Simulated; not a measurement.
Results of PBE0 (plane waves, PAW) for rock-salt RbF.

Settings: plane-wave cutoff 460 eV, 8×8×8 k mesh, Fermi–Dirac smearing 0.01 eV, scalar-relativistic PAW data made under PBE.

Response to compression and expansion:

```csv
V (Å³/atom),P (GPa),direct gap at Γ (eV),smallest gap on the k mesh (eV)
21.799,1.59,8.687,8.515
22.373,0.75,8.548,8.411
22.947,0.02,8.416,8.309
23.209,-0.28,8.358,8.264
23.520,-0.60,8.291,8.211
24.094,-1.14,8.172,8.117
```

The fundamental gap (8.31 eV at the equilibrium volume, on the SCF mesh) lies elsewhere than Γ–Γ.

Measured, for comparison: band gap 10.3 eV (temperature not stated, no zero-point or thermal correction; as tabulated in Aguado et al. (1998), arXiv:cond-mat/9809176).

Spin–orbit coupling is not included.

The program is a code for electronic structure.
